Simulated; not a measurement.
With DFT-HSE06 with PAW potentials, CuCl in the zinc blende structure (F-43m) relaxes to a = 5.448 Å. Cu has 4 nearest neighbours from 2.36 Å (tetrahedral); Cl has 4 nearest neighbours from 2.36 Å (tetrahedral).

The Kohn–Sham gap is 2.35 eV (direct). The valence maximum lies at Γ and the conduction minimum at Γ.

The bulk modulus is 45.9 GPa. Bader charges are Cu +0.63, Cl -0.63 e.

Measured, for comparison: gap (eV) 3.39 [0 K or low temperature; 2 K; as given in arXiv:1206.3780] against 2.35; a (Å) 5.409 [0 K or low temperature; extrapolated to low temperature; as given in arXiv:1206.3780] against 5.448; B₀ (GPa) 38.1 [temperature not stated; as given in Abhijith M. Gopakumar, M. K. Gupta, R. Mittal et al., Physical Chemistry Chemical Physics (2017), arXiv:1612.07068] against 45.9. The calculation is for a static lattice.

The HSE06 relaxation kept the symmetry of its start. No spin polarisation was allowed. The hybrid was solved on a coarse mesh, the path and, where they were found, the r²SCAN edge points; its band edges are the extreme levels among these.

Potentials: the later of the program's two PAW sets.
